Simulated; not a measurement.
# MgMeF (CH3FMg): reading failed and doubtful runs

Aim: try 3 inputs for MgMeF (CH3FMg) as typed, read how each ends, and find what has to change.

Method: the settings change from run to run; program: unnamed code, Gaussian basis.

## 1. The relaxed structure

An earlier PBE-D4 in a triple-zeta def2 set relaxation fixed the geometry.

6 atoms, charge 0, spin multiplicity 1.

Atoms are counted from 1 here; the program's logs count them from 0.

Bond lengths: Mg1–C2 2.081 Å, Mg1–F6 1.778 Å, C2–H3 1.101 Å, C2–H4 1.101 Å, C2–H5 1.101 Å. Angles: C2–Mg1–F6 180.0°, Mg1–C2–H3 111.3°, Mg1–C2–H4 111.3°, Mg1–C2–H5 111.3°, H3–C2–H4 107.6°, H3–C2–H5 107.6°, H4–C2–H5 107.6°.

## 2. Attempt 1

Contents of in.yaml:

```yaml
crystal:
  periodic: [false, false, false]
  atoms:
    - {symbol: Mg, position_ang: [-0.006554, 0.003262, -1.290379]}
    - {symbol: C, position_ang: [0.003725, -0.001993, 0.790405]}
    - {symbol: H, position_ang: [-0.434026, 0.923481, 1.194137]}
    - {symbol: H, position_ang: [1.028045, -0.085340, 1.184059]}
    - {symbol: H, position_ang: [-0.576661, -0.847148, 1.190393]}
    - {symbol: F, position_ang: [-0.014529, 0.007749, -3.068605]}
basis:
  gaussian: {orbitals: "6-31++G**", fitting: {mean_field: cc-pVTZ-jkfit}}
magnetization: {spin_polarized: true, initial_magnetization: 2}
hamiltonian: {xc: {name: HF}}
scf: {omitted_lower_state_checks: [starts]}
output: {forces: true}
```

The run is started by

```bash
$ dft run in.yaml --threads 4 --pin off --events-out ev --progress --plain --max-ram 3916MiB
```

What it wrote:

```text
Functional definition: HF
  name "HF"
  cite "Fock, Z. Phys. 61, 126 (1930) doi:10.1007/BF01340294"
  parent pbe
  exchange = exact_x
  correlation = 0
these checks for a lower state are left out or cut short: starts
Error: <dir> the basis set cc-pVTZ-JKFIT has no functions for Mg
```

Wall time 0.05 s (4 threads of Arm Neoverse V1, shared host).

What is wrong: The program refused the input. The fitting set named has no entry for an element of this molecule. Cure: leave the fitting key out, or name a set that covers all elements and suits the basis. The input also asks for charge 0 and multiplicity 3, not those of the species named; set them back first.

## 3. Attempt 2

Contents of in.yaml:

```yaml
crystal:
  periodic: [false, false, false]
  atoms:
    - {symbol: Mg, position_ang: [-0.006554, 0.003262, -1.290379]}
    - {symbol: C, position_ang: [0.003725, -0.001993, 0.790405]}
    - {symbol: H, position_ang: [-0.434026, 0.923481, 1.194137]}
    - {symbol: H, position_ang: [1.028045, -0.085340, 1.184059]}
    - {symbol: H, position_ang: [-0.576661, -0.847148, 1.190393]}
    - {symbol: F, position_ang: [-0.014529, 0.007749, -3.068605]}
basis:
  gaussian: {orbitals: pcseg-2, final_grid: {core_spheres: 1, valence_spheres: 1, degree: 1}}
magnetization: {spin_polarized: true, initial_magnetization: 2}
hamiltonian: {xc: {name: wB97M-V}}
```

Launched as before.

What it wrote:

```text
Functional definition: wB97M-V
  name "wB97M-V"
  cite "Mardirossian & Head-Gordon, J. Chem. Phys. 144, 214110 (2016) doi:10.1063/1.4952647"
  cite "Becke, J. Chem. Phys. 107, 8554 (1997) doi:10.1063/1.475007"
  cite "Vydrov & Van Voorhis, J. Chem. Phys. 133, 244103 (2010) doi:10.1063/1.3521275"
  # Of w^i u^j: cxij and so on, Table III.
  parameter omega = 0.3/bohr
  parameter cx = 0.15
  parameter cx01 = 1.007
  parameter cx10 = 0.259
  parameter css00 = 0.443
  parameter css04 = -1.437
  parameter css10 = -4.535
  parameter css20 = -3.390
  parameter css43 = 4.278
  parameter cos00 = 1.000
  parameter cos10 = 1.358
  parameter cos20 = 2.924
  parameter cos21 = -8.812
  parameter cos60 = -1.390
  parameter cos61 = 9.142
  parameter b = 6.0
  parameter c = 0.01
  gx(w, u) = 1 - cx + cx01*u + cx10*w
  gss(w, u) = css00 + css04*u^4 + css10*w + css20*w^2 + css43*w^4*u^3
  gos(w, u) = cos00 + cos10*w + (cos20 + cos21*u)*w^2 + (cos60 + cos61*u)*w^6
  exchange = spin_sum(e_x_unif_sr(omega)*gx(b97_w, b97_u_x)) + cx*exact_x_sr(omega) + exact_x_lr(omega)
  correlation = spin_sum(e_c_pw_mod_same_spin*gss(b97_w, b97_u_same))
      + integral(e_c_pw_mod_opposite_spin*gos(b97_w_opposite, b97_u_opposite)) + vv10(b, c)
688 factors; their error is unknown
184 factors; integrals over basis functions are off by at most 3.4e-5 eV
mean field evaluation 1: about -9239.7655 eV, gradient 3.3e1 eV
mean field evaluation 2: about -9237.2683 eV, gradient 4.7e1 eV
mean field evaluation 4: about -9243.7697 eV, gradient 1.1e0 eV
mean field evaluation 8: about -9248.2557 eV, gradient 3.7e1 eV
mean field evaluation 16: about -9263.2524 eV, gradient 1.9e1 eV
mean field evaluation 32: about -9284.5497 eV, gradient 3.6e0 eV
a density is far from that of the atoms, so the factors are made again for it
882 factors; integrals over basis functions are off by at most 1.4e-3 eV
184 factors; integrals over basis functions are off by at most 3.0e-5 eV
mean field -9283.27247688 eV, -341.1539710973 hartree, gradient 2.5e-5 eV, S^2 2.007919; 0 other end points of the search recorded, 0 dependent functions left out
reference -9283.27270065 eV, -341.1539793206 hartree; 16, 14 occupied and 105, 107 virtual orbitals, 882 factors
Total energy: -9283.27270065 eV, -341.1539793206 hartree
```

Wall time 20 s (4 threads of Arm Neoverse V1, shared host).

Diagnosis: The run converged, but a converged run isn't a right one. The integration grid is far too coarse. It also asks for charge 0 and multiplicity 3, another species or state than the molecule above. Its energy carries the error of the grid. Cure: drop final_grid and take the default grid, and set charge and spin to those of the species named.

## 4. Attempt 3

Contents of in.yaml:

```yaml
crystal:
  periodic: [false, false, false]
  atoms:
    - {symbol: Mg, position_ang: [-0.006554, 0.003262, -1.290379]}
    - {symbol: C, position_ang: [0.003725, -0.001993, 0.790405]}
    - {symbol: H, position_ang: [-0.434026, 0.923481, 1.194137]}
    - {symbol: H, position_ang: [1.028045, -0.085340, 1.184059]}
    - {symbol: H, position_ang: [-0.576661, -0.847148, 1.190393]}
    - {symbol: F, position_ang: [-0.014529, 0.007749, -3.068605]}
basis:
  gaussian: {orbitals: 6-31G}
hamiltonian: {xc: {name: HF}}
correlation: {active_space: {window: {electrons: 40, orbitals: 30}}}
scf: {omitted_lower_state_checks: [starts]}
output: {forces: true}
```

Same command.

What it wrote:

```text
Functional definition: HF
  name "HF"
  cite "Fock, Z. Phys. 61, 126 (1930) doi:10.1007/BF01340294"
  parent pbe
  exchange = exact_x
  correlation = 0
these checks for a lower state are left out or cut short: starts
435 factors; integrals over basis functions are off by at most 2.1e-4 eV
mean field evaluation 1: about -9213.0404 eV, gradient 3.6e1 eV
mean field evaluation 2: about -9213.0532 eV, gradient 3.6e1 eV
mean field evaluation 4: about -9215.5443 eV, gradient 1.5e0 eV
mean field evaluation 8: about -9215.5588 eV, gradient 3.6e-4 eV
mean field -9215.55877178 eV, -338.6655383327 hartree, gradient 7.0e-6 eV, S^2 0.000000; 0 other end points of the search recorded, 0 dependent functions left out
reference -9215.55877178 eV, -338.6655383327 hartree; 15, 15 occupied and 22, 22 virtual orbitals, 435 factors
Error: 40 electrons in 30 orbitals form no window around the highest filled level of the reference
```

Wall time 0.1 s (4 threads of Arm Neoverse V1, shared host).

What is wrong: It ended in an error. The active space doesn't fit the electrons. Fix: choose a window whose electrons and orbitals fit the reference.

## 5. Summary

```tsv
attempt	level	ended	cause	time
1	HF/6-31++G**	refused	the fitting set named has no entry for an element of this molecule	0.05 s
2	wB97M-V/pcseg-2	converged	the integration grid is far too coarse	20 s
3	HF/6-31G	stopped by an error	the active space doesn't fit the electrons	0.1 s
```

In words: 1 refused, 1 converged, 1 stopped by an error. A refusal costs next to no computing time. The dangerous case is the input that converges on a wrong geometry, charge, spin, basis or grid: often only a look at the input shows it.
